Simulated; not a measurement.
# AlNH3 (doublet): one geometry, many settings at a displaced geometry (v2)

Aim: run AlNH3 (doublet) at one geometry under a spread of methods and options, and see what each costs and gives.

Method: the settings change from run to run; program: unnamed code, Gaussian basis.

25 further runs of the same task are left out: 4 for a known fault of the program, 8 that didn't finish, 13 set aside as unsound or not needed.

### Step 1. The geometry

The geometry is a PBE0/def2-TZVP stationary point (not a proven minimum) with its atoms shifted at random (size 0.100 Å).

5 atoms, charge 0, spin multiplicity 2.

Atoms are counted from 1 here; the program's logs count them from 0.

Bond lengths: Al1–N2 1.741 Å, Al1–H3 1.563 Å, Al1–H4 1.661 Å, N2–H5 1.104 Å. Angles: N2–Al1–H3 116.8°, N2–Al1–H4 116.6°, H3–Al1–H4 125.8°, Al1–N2–H5 169.8°.

### Step 2. CCSD on UHF/def2-SVP

Input file in.yaml:

```yaml
crystal:
  periodic: [false, false, false]
  atoms:
    - {symbol: Al, position_ang: [0.057088, 0.001957, 0.582694]}
    - {symbol: N, position_ang: [-0.107786, 0.010331, -1.149985]}
    - {symbol: H, position_ang: [-0.031166, 1.385171, 1.305984]}
    - {symbol: H, position_ang: [0.051943, -1.484626, 1.324198]}
    - {symbol: H, position_ang: [-0.051116, -0.096496, -2.247696]}
basis:
  gaussian: {orbitals: def2-SVP}
magnetization: {spin_polarized: true, initial_magnetization: 1}
correlation: {method: ccsd, electrons: outside_noble_gas, diis_vectors: 2}
scf: {omitted_lower_state_checks: [cluster_reference]}
output: {forces: true}
```

Command:

```sh
$ dft run in.yaml --threads 1 --pin off --events-out ev --progress --plain --max-ram 2393MiB
```

Output, cut to the lines that bear on the results:

```text
Functional definition: HF
  name "HF"
  cite "Fock, Z. Phys. 61, 126 (1930) doi:10.1007/BF01340294"
  parent pbe
[...]
457 factors; integrals over basis functions are off by at most 1.2e-3 eV
[...]
mean field -8107.42801927 eV, -297.9424842962 hartree, gradient 6.4e-6 eV, S^2 0.764970; 4 other end points of the search recorded, 0 dependent functions left out
6 core orbitals not correlated: weight in the atoms' cores, before any rotation towards them, 1.000 or more for the frozen orbitals, at most 0.000 for the correlated occupied ones
reference -8107.42801927 eV, -297.9424842962 hartree; 6, 5 occupied and 35, 36 virtual orbitals, 457 factors
second order -5.50854952 eV of doubles, -0.00000000 eV of singles
cycle   1  -6.08401125 eV  change   -5.8e-1 eV  update   6.8e-2
[...]
cycle  30  -6.38407944 eV  change    2.3e-7 eV  update   2.2e-7
[...]
Total energy: -8113.81209871 eV, -298.1770948881 hartree
Atom 0 at     0.057088     0.001957     0.582694 Å, force    -0.235870    -0.987015     0.861206 eV/Å
Atom 1 at    -0.107786     0.010331    -1.149985 Å, force     0.165566    -0.414794    -3.872095 eV/Å
Atom 2 at    -0.031166     1.385171     1.305984 Å, force     0.109831     0.098813     0.114257 eV/Å
Atom 3 at     0.051943    -1.484626     1.324198 Å, force     0.102178     0.938127    -0.441345 eV/Å
Atom 4 at    -0.051116    -0.096496    -2.247696 Å, force    -0.141705     0.364869     3.337977 eV/Å
Dipole moment:     0.105054     0.009289    -0.262469 e Å
Checks for a lower state left out: cluster_reference
```

Run time: 3.8 s. Hardware: 1 thread of Arm Neoverse V1, shared host.

From the report: ⟨S²⟩ of the determinant 0.765 (pure doublet: 0.75); correlation -6.3841 eV; T1 0.020; largest double amplitude 0.04.

### Step 3. CCSD(T) on ROHF/cc-pVDZ

Input file in.yaml:

```yaml
crystal:
  periodic: [false, false, false]
  atoms:
    - {symbol: Al, position_ang: [0.057088, 0.001957, 0.582694]}
    - {symbol: N, position_ang: [-0.107786, 0.010331, -1.149985]}
    - {symbol: H, position_ang: [-0.031166, 1.385171, 1.305984]}
    - {symbol: H, position_ang: [0.051943, -1.484626, 1.324198]}
    - {symbol: H, position_ang: [-0.051116, -0.096496, -2.247696]}
basis:
  gaussian: {orbitals: cc-pVDZ}
magnetization: {spin_polarized: false, initial_magnetization: 1}
correlation: {method: ccsd_t, electrons: all}
```

Launched as before.

Output, cut to the lines that bear on the results:

```text
Functional definition: HF
  name "HF"
  cite "Fock, Z. Phys. 61, 126 (1930) doi:10.1007/BF01340294"
  parent pbe
[...]
448 factors; integrals over basis functions are off by at most 9.4e-4 eV
[...]
mean field -8110.57581283 eV, -298.0581635759 hartree, gradient 4.3e-6 eV, S^2 0.750000; 6 other end points of the search recorded, 0 dependent functions left out
[...]
determinant -8110.57581283 eV, -298.0581635759 hartree, with singles and doubles -8117.37933828 eV, -298.3081885244 hartree
determinant -8110.09541064 eV, -298.0405091210 hartree, with singles and doubles -8116.77846579 eV, -298.2861068678 hartree
reference -8110.57581283 eV, -298.0581635759 hartree; 12, 11 occupied and 35, 36 virtual orbitals, 448 factors
second order -5.83269179 eV of doubles, -0.07326879 eV of singles
cycle   1  -6.80395874 eV  change   -4.3e-4 eV  update   1.4e-3
[...]
cycle  10  -6.80510404 eV  change   -1.1e-5 eV  update   1.2e-5
perturbative correction -0.14926443 eV, -0.0054853665 hartree
Total energy: -8117.53018130 eV, -298.3137319032 hartree
```

It took 6.5 s on 1 thread of Arm Neoverse V1, shared host.

From the report: correlation -6.9544 eV; T1 0.017; largest double amplitude 0.05.

### Step 4. CISD/cc-pVDZ

in.yaml: that of step 3 with these lines changed.

```diff
@@ -11,2 +11,4 @@
 magnetization: {spin_polarized: false, initial_magnetization: 1}
-correlation: {method: ccsd_t, electrons: all}
+hamiltonian: {pseudopotentials: {relativity: none}}
+correlation: {active_space: {ras: {orbitals: [11, 1, 35], electrons: 23, max_holes: 2, max_particles: 2}, fixed_orbitals: true}}
+output: {forces: true}
```

Launched as before.

Output, cut to the lines that bear on the results:

```text
Functional definition: HF
  name "HF"
  cite "Fock, Z. Phys. 61, 126 (1930) doi:10.1007/BF01340294"
  parent pbe
[...]
448 factors; integrals over basis functions are off by at most 9.4e-4 eV
[...]
mean field -8110.57581283 eV, -298.0581635759 hartree, gradient 4.3e-6 eV, S^2 0.750000; 5 other end points of the search recorded, 0 dependent functions left out
reference -8110.57581283 eV, -298.0581635759 hartree; 12, 11 occupied and 35, 36 virtual orbitals, 448 factors
state -8116.87365805 eV, -298.2896051189 hartree
[...]
Total energy: -8116.87365805 eV, -298.2896051189 hartree
Atom 0 at     0.057088     0.001957     0.582694 Å, force    -0.180312    -1.001923     1.288344 eV/Å
Atom 1 at    -0.107786     0.010331    -1.149985 Å, force     0.100572    -0.421034    -4.403553 eV/Å
Atom 2 at    -0.031166     1.385171     1.305984 Å, force     0.107379     0.160218     0.125493 eV/Å
Atom 3 at     0.051943    -1.484626     1.324198 Å, force     0.102334     0.886814    -0.429786 eV/Å
Atom 4 at    -0.051116    -0.096496    -2.247696 Å, force    -0.129974     0.375925     3.419501 eV/Å
Dipole moment:     0.100721     0.009973    -0.239511 e Å
```

Wall time 1.9 min (1 thread of Arm Neoverse V1, shared host); peak memory 0.37 GiB.

From the report: 380,427 determinants.

### Step 5. The runs in one table

| level | correlated | functions | energy (eV) | time |
| --- | --- | --- | --- | --- |
| CCSD on UHF/def2-SVP | outside noble gas | 47 | -8113.8121 | 3.8 s |
| CCSD(T) on ROHF/cc-pVDZ | all | 47 | -8117.5302 | 6.5 s |
| CISD/cc-pVDZ | all | 47 | -8116.8737 | 1.9 min |

### Step 6. Summary of results

| quantity | value |
| --- | --- |
| runs | 3 |
| quickest | CCSD on UHF/def2-SVP, 3.8 s |
| slowest | CISD/cc-pVDZ, 1.9 min |

What this shows: Total energies in different bases, with other cores or another treatment of relativity can't be set against each other. CISD/cc-pVDZ took 30 times as long as CCSD on UHF/def2-SVP; the jobs differ in more than the method.
